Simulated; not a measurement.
Q: RbCl (rock salt, Fm-3m) is relaxed with DFT-PBEsol with PAW potentials. What lattice parameters of the conventional cell result?

A: a = 6.543 Å.

Q: Is it a metal or does it have a gap at this level?

A: A gap of 4.90 eV, direct.

Measured, for comparison: gap (eV) 8.50 [temperature not stated; as given in arXiv:cond-mat/9809176] against 4.90; a (Å) 6.532 [0 K or low temperature; as given in Klaus Doll, Hermann Stoll, Physical review. B, Condensed matter (1998), arXiv:cond-mat/9801031] against 6.543. The calculation is for a static lattice.

Symmetry was held in the PBEsol relaxation. Spin–orbit coupling is left out wherever it is not named.

Potentials: the later of the program's two PAW sets.
